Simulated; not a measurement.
# PH₃+ (doublet): wB97M-V, B2PLYP, RPA-PBE over a scan of the scale of all distances, 6-31G, part 3 of 3

Gaussian basis; 6-31G, all electrons in the functionals, frozen cores in the correlation of double hybrids and RPA. The steps go on from the part before.

## Step 18: RPA-PBE, 0.886

in.yaml

```yaml
crystal:
  periodic: [false, false, false]
  atoms:
    - {symbol: P, position_ang: [0.000070, -0.000040, -0.029186]}
    - {symbol: H, position_ang: [1.199690, 0.012852, 0.301838]}
    - {symbol: H, position_ang: [-0.611702, 1.033772, 0.296082]}
    - {symbol: H, position_ang: [-0.590152, -1.045406, 0.298956]}
basis:
  gaussian: {orbitals: 6-31G}
total_charge: 1
magnetization: {spin_polarized: true, initial_magnetization: 1}
hamiltonian: {xc: {name: PBE}}
correlation: {method: rpa, electrons: outside_noble_gas}
```

Launch:

```
dft run in.yaml --threads 1 --pin off --events-out ev --progress --plain --max-ram 2393MiB
```

The program printed (excerpt; [...] marks lines left out):

```text
Functional definition: PBE
  name "PBE"
  cite "Perdew, Burke & Ernzerhof, Phys. Rev. Lett. 77, 3865 (1996) doi:10.1103/PhysRevLett.77.3865"
  parent pbe
[...]
236 factors; integrals over basis functions are off by at most 1.5e-4 eV
[...]
mean field -9320.12864662 eV, -342.5084103532 hartree, gradient 3.3e-6 eV, S^2 0.751603; 0 other end points of the search recorded, 0 dependent functions left out
5 core orbitals not correlated: weight in the atoms' cores, before any rotation towards them, 1.000 or more for the frozen orbitals, at most 0.000 for the correlated occupied ones
reference -9307.23056780 eV, -342.0344146993 hartree; 4, 3 occupied and 10, 11 virtual orbitals, 236 factors
Total energy: -9310.09658221 eV, -342.1397387859 hartree
```

It took 0.48 s on 1 thread of Arm Neoverse V1, shared host.

From the report: ⟨S²⟩ of the determinant 0.752 (pure doublet: 0.75).

## Step 19: RPA-PBE, 1.000

in.yaml

```yaml
crystal:
  periodic: [false, false, false]
  atoms:
    - {symbol: P, position_ang: [0.000079, -0.000045, -0.032941]}
    - {symbol: H, position_ang: [1.354052, 0.014506, 0.340675]}
    - {symbol: H, position_ang: [-0.690409, 1.166785, 0.334178]}
    - {symbol: H, position_ang: [-0.666085, -1.179917, 0.337423]}
basis:
  gaussian: {orbitals: 6-31G}
total_charge: 1
magnetization: {spin_polarized: true, initial_magnetization: 1}
hamiltonian: {xc: {name: PBE}}
correlation: {method: rpa, electrons: outside_noble_gas}
```

The command is unchanged.

The program printed (excerpt; [...] marks lines left out):

```text
Functional definition: PBE
  name "PBE"
  cite "Perdew, Burke & Ernzerhof, Phys. Rev. Lett. 77, 3865 (1996) doi:10.1103/PhysRevLett.77.3865"
  parent pbe
[...]
236 factors; integrals over basis functions are off by at most 2.3e-4 eV
[...]
mean field -9321.57277570 eV, -342.5614811180 hartree, gradient 3.6e-7 eV, S^2 0.751886; 0 other end points of the search recorded, 0 dependent functions left out
5 core orbitals not correlated: weight in the atoms' cores, before any rotation towards them, 1.000 or more for the frozen orbitals, at most 0.000 for the correlated occupied ones
reference -9308.34963080 eV, -342.0755395059 hartree; 4, 3 occupied and 10, 11 virtual orbitals, 236 factors
Total energy: -9311.55642095 eV, -342.1933868701 hartree
```

Run time: 0.51 s. Hardware: 1 thread of Arm Neoverse V1, shared host.

From the report: ⟨S²⟩ of the determinant 0.752 (pure doublet: 0.75).

## Step 20: RPA-PBE, 1.125

in.yaml

```yaml
crystal:
  periodic: [false, false, false]
  atoms:
    - {symbol: P, position_ang: [0.000089, -0.000050, -0.037059]}
    - {symbol: H, position_ang: [1.523309, 0.016319, 0.383259]}
    - {symbol: H, position_ang: [-0.776710, 1.312633, 0.375950]}
    - {symbol: H, position_ang: [-0.749346, -1.327406, 0.379600]}
basis:
  gaussian: {orbitals: 6-31G}
total_charge: 1
magnetization: {spin_polarized: true, initial_magnetization: 1}
hamiltonian: {xc: {name: PBE}}
correlation: {method: rpa, electrons: outside_noble_gas}
```

Same command.

The program printed (excerpt; [...] marks lines left out):

```text
Functional definition: PBE
  name "PBE"
  cite "Perdew, Burke & Ernzerhof, Phys. Rev. Lett. 77, 3865 (1996) doi:10.1103/PhysRevLett.77.3865"
  parent pbe
[...]
236 factors; integrals over basis functions are off by at most 2.7e-4 eV
[...]
mean field -9321.06755688 eV, -342.5429146690 hartree, gradient 7.1e-7 eV, S^2 0.752021; 0 other end points of the search recorded, 0 dependent functions left out
5 core orbitals not correlated: weight in the atoms' cores, before any rotation towards them, 1.000 or more for the frozen orbitals, at most 0.000 for the correlated occupied ones
reference -9307.41460141 eV, -342.0411778098 hartree; 4, 3 occupied and 10, 11 virtual orbitals, 236 factors
Total energy: -9311.07438703 eV, -342.1756724503 hartree
```

It took 0.51 s on 1 thread of Arm Neoverse V1, shared host.

From the report: ⟨S²⟩ of the determinant 0.752 (pure doublet: 0.75).

From 1.000: +0.482 eV.

## Step 21: RPA-PBE, 1.279

in.yaml

```yaml
crystal:
  periodic: [false, false, false]
  atoms:
    - {symbol: P, position_ang: [0.000102, -0.000057, -0.042132]}
    - {symbol: H, position_ang: [1.731833, 0.018553, 0.435723]}
    - {symbol: H, position_ang: [-0.883033, 1.492318, 0.427413]}
    - {symbol: H, position_ang: [-0.851923, -1.509113, 0.431563]}
basis:
  gaussian: {orbitals: 6-31G}
total_charge: 1
magnetization: {spin_polarized: true, initial_magnetization: 1}
hamiltonian: {xc: {name: PBE}}
correlation: {method: rpa, electrons: outside_noble_gas}
```

Same command.

The program printed (excerpt; [...] marks lines left out):

```text
Functional definition: PBE
  name "PBE"
  cite "Perdew, Burke & Ernzerhof, Phys. Rev. Lett. 77, 3865 (1996) doi:10.1103/PhysRevLett.77.3865"
  parent pbe
[...]
236 factors; integrals over basis functions are off by at most 2.9e-4 eV
[...]
mean field -9319.34261546 eV, -342.4795242407 hartree, gradient 2.9e-6 eV, S^2 0.751610; 0 other end points of the search recorded, 0 dependent functions left out
5 core orbitals not correlated: weight in the atoms' cores, before any rotation towards them, 1.000 or more for the frozen orbitals, at most 0.000 for the correlated occupied ones
reference -9305.09359317 eV, -341.9558823300 hartree; 4, 3 occupied and 10, 11 virtual orbitals, 236 factors
Total energy: -9309.42461551 eV, -342.1150444652 hartree
```

Run time: 0.48 s. Hardware: 1 thread of Arm Neoverse V1, shared host.

From the report: ⟨S²⟩ of the determinant 0.752 (pure doublet: 0.75).

From 1.000: +2.132 eV.

## Step 22: RPA-PBE, 1.523

in.yaml

```yaml
crystal:
  periodic: [false, false, false]
  atoms:
    - {symbol: P, position_ang: [0.000121, -0.000068, -0.050169]}
    - {symbol: H, position_ang: [2.062221, 0.022093, 0.518848]}
    - {symbol: H, position_ang: [-1.051493, 1.777014, 0.508953]}
    - {symbol: H, position_ang: [-1.014448, -1.797013, 0.513894]}
basis:
  gaussian: {orbitals: 6-31G}
total_charge: 1
magnetization: {spin_polarized: true, initial_magnetization: 1}
hamiltonian: {xc: {name: PBE}}
correlation: {method: rpa, electrons: outside_noble_gas}
```

Same command.

The program printed (excerpt; [...] marks lines left out):

```text
Functional definition: PBE
  name "PBE"
  cite "Perdew, Burke & Ernzerhof, Phys. Rev. Lett. 77, 3865 (1996) doi:10.1103/PhysRevLett.77.3865"
  parent pbe
[...]
236 factors; integrals over basis functions are off by at most 2.0e-4 eV
[...]
mean field -9316.34536137 eV, -342.3693771847 hartree, gradient 6.1e-6 eV, S^2 0.750198; 6 other end points of the search recorded, 0 dependent functions left out
5 core orbitals not correlated: weight in the atoms' cores, before any rotation towards them, 1.000 or more for the frozen orbitals, at most 0.000 for the correlated occupied ones
reference -9301.08494450 eV, -341.8085672085 hartree; 4, 3 occupied and 10, 11 virtual orbitals, 236 factors
Total energy: -9306.71181961 eV, -342.0153510549 hartree
```

Wall time 0.99 s (1 thread of Arm Neoverse V1, shared host).

From the report: ⟨S²⟩ of the determinant 0.750 (pure doublet: 0.75).

From 1.000: +4.845 eV.

## Step 23: RPA-PBE, 1.782

in.yaml

```yaml
crystal:
  periodic: [false, false, false]
  atoms:
    - {symbol: P, position_ang: [0.000142, -0.000080, -0.058701]}
    - {symbol: H, position_ang: [2.412921, 0.025850, 0.607083]}
    - {symbol: H, position_ang: [-1.230309, 2.079211, 0.595505]}
    - {symbol: H, position_ang: [-1.186964, -2.102611, 0.601287]}
basis:
  gaussian: {orbitals: 6-31G}
total_charge: 1
magnetization: {spin_polarized: true, initial_magnetization: 1}
hamiltonian: {xc: {name: PBE}}
correlation: {method: rpa, electrons: outside_noble_gas}
```

Same command.

The program printed (excerpt; [...] marks lines left out):

```text
Functional definition: PBE
  name "PBE"
  cite "Perdew, Burke & Ernzerhof, Phys. Rev. Lett. 77, 3865 (1996) doi:10.1103/PhysRevLett.77.3865"
  parent pbe
[...]
236 factors; integrals over basis functions are off by at most 1.6e-4 eV
[...]
mean field -9313.91078718 eV, -342.2799082335 hartree, gradient 1.8e-6 eV, S^2 1.613132; 16 other end points of the search recorded, 0 dependent functions left out
5 core orbitals not correlated: weight in the atoms' cores, before any rotation towards them, 1.000 or more for the frozen orbitals, at most 0.000 for the correlated occupied ones
reference -9299.83450817 eV, -341.7626145210 hartree; 4, 3 occupied and 10, 11 virtual orbitals, 236 factors
Total energy: -9304.39062573 eV, -341.9300487530 hartree
```

It took 3.8 s on 1 thread of Arm Neoverse V1, shared host.

From the report: ⟨S²⟩ of the determinant 1.613 (pure doublet: 0.75). The determinant is far from a pure spin state, so its energy mixes those of several spin states (harmless only where they are near-degenerate, as at dissociation).

From 1.000: +7.166 eV.

## Step 24: RPA-PBE, 1.989

in.yaml

```yaml
crystal:
  periodic: [false, false, false]
  atoms:
    - {symbol: P, position_ang: [0.000158, -0.000089, -0.065520]}
    - {symbol: H, position_ang: [2.693210, 0.028852, 0.677603]}
    - {symbol: H, position_ang: [-1.373224, 2.320735, 0.664680]}
    - {symbol: H, position_ang: [-1.324844, -2.346854, 0.671133]}
basis:
  gaussian: {orbitals: 6-31G}
total_charge: 1
magnetization: {spin_polarized: true, initial_magnetization: 1}
hamiltonian: {xc: {name: PBE}}
correlation: {method: rpa, electrons: outside_noble_gas}
```

The command is unchanged.

The program printed (excerpt; [...] marks lines left out):

```text
Functional definition: PBE
  name "PBE"
  cite "Perdew, Burke & Ernzerhof, Phys. Rev. Lett. 77, 3865 (1996) doi:10.1103/PhysRevLett.77.3865"
  parent pbe
[...]
236 factors; integrals over basis functions are off by at most 2.1e-4 eV
[...]
mean field -9313.09006188 eV, -342.2497471348 hartree, gradient 1.5e-6 eV, S^2 2.227824; 14 other end points of the search recorded, 0 dependent functions left out
5 core orbitals not correlated: weight in the atoms' cores, before any rotation towards them, 1.000 or more for the frozen orbitals, at most 0.000 for the correlated occupied ones
reference -9300.14302610 eV, -341.7739523460 hartree; 4, 3 occupied and 10, 11 virtual orbitals, 236 factors
Total energy: -9303.72279826 eV, -341.9055065461 hartree
```

It took 5.5 s on 1 thread of Arm Neoverse V1, shared host.

From the report: ⟨S²⟩ of the determinant 2.228 (pure doublet: 0.75). The determinant is far from a pure spin state, so its energy mixes those of several spin states (harmless only where they are near-degenerate, as at dissociation).

From 1.000: +7.834 eV.

## Step 25: RPA-PBE, 2.396

in.yaml

```yaml
crystal:
  periodic: [false, false, false]
  atoms:
    - {symbol: P, position_ang: [0.000190, -0.000107, -0.078927]}
    - {symbol: H, position_ang: [3.244309, 0.034756, 0.816257]}
    - {symbol: H, position_ang: [-1.654220, 2.795617, 0.800690]}
    - {symbol: H, position_ang: [-1.595940, -2.827080, 0.808464]}
basis:
  gaussian: {orbitals: 6-31G}
total_charge: 1
magnetization: {spin_polarized: true, initial_magnetization: 1}
hamiltonian: {xc: {name: PBE}}
correlation: {method: rpa, electrons: outside_noble_gas}
```

The command is unchanged.

The program printed (excerpt; [...] marks lines left out):

```text
Functional definition: PBE
  name "PBE"
  cite "Perdew, Burke & Ernzerhof, Phys. Rev. Lett. 77, 3865 (1996) doi:10.1103/PhysRevLett.77.3865"
  parent pbe
[...]
239 factors; integrals over basis functions are off by at most 2.1e-4 eV
[...]
mean field -9312.41035243 eV, -342.2247682732 hartree, gradient 5.8e-6 eV, S^2 2.563524; 20 other end points of the search recorded, 0 dependent functions left out
5 core orbitals not correlated: weight in the atoms' cores, before any rotation towards them, 1.000 or more for the frozen orbitals, at most 0.000 for the correlated occupied ones
reference -9299.70666018 eV, -341.7579161940 hartree; 4, 3 occupied and 10, 11 virtual orbitals, 239 factors
Total energy: -9303.40389778 eV, -341.8937871696 hartree
```

Run time: 8 s. Hardware: 1 thread of Arm Neoverse V1, shared host.

From the report: ⟨S²⟩ of the determinant 2.564 (pure doublet: 0.75). The determinant is far from a pure spin state, so its energy mixes those of several spin states (harmless only where they are near-degenerate, as at dissociation).

From 1.000: +8.153 eV.

## Step 26: Against the wave-function levels

The yardstick is full CI for this spin, exact in this basis with these frozen cores. It comes from earlier runs at the same points. Energies in eV, counted from 1.000; blanks weren't run or aren't comparable.

```csv
level,0.886,1.000,1.125,1.279,1.523,1.782,1.989,2.396
FCI,1.383,0.000,0.562,2.298,5.079,7.017,7.849,8.466
wB97M-V,1.273,0.000,0.683,2.630,6.019,8.318,9.042,9.720
B2PLYP,1.288,0.000,0.670,2.577,6.017,8.020,8.644,9.214
RPA-PBE,1.460,0.000,0.482,2.132,4.845,7.166,7.834,8.153
```

Largest miss and mean time a point (FCI took 2.5 s a point; shared hosts):

```
  level  largest miss (eV)  where  time a point
wB97M-V             +1.301  1.782          13 s
 B2PLYP             +1.002  1.782         2.5 s
RPA-PBE             -0.314  2.396         2.5 s
```

## Step 27: What came out

This closing draws on all 3 parts.

| quantity | value |
| --- | --- |
| span of the FCI curve | 8.466 eV |
| largest miss, wB97M-V | +1.301 eV (1.782) |
| largest miss, B2PLYP | +1.002 eV (1.782) |
| largest miss, RPA-PBE | -0.314 eV (2.396) |

Of the functionals, RPA-PBE keep the smallest largest miss at the points compared (at most 0.314 eV) and wB97M-V strays most (1.301 eV, at 1.782). wB97M-V, B2PLYP, RPA-PBE clearly break the spin symmetry at some points (⟨S²⟩ up to 1.93 above the pure value), so energy there is bought with a mixed spin. Functionals and the yardstick converge differently with the basis, so part of each miss in 6-31G is the basis.
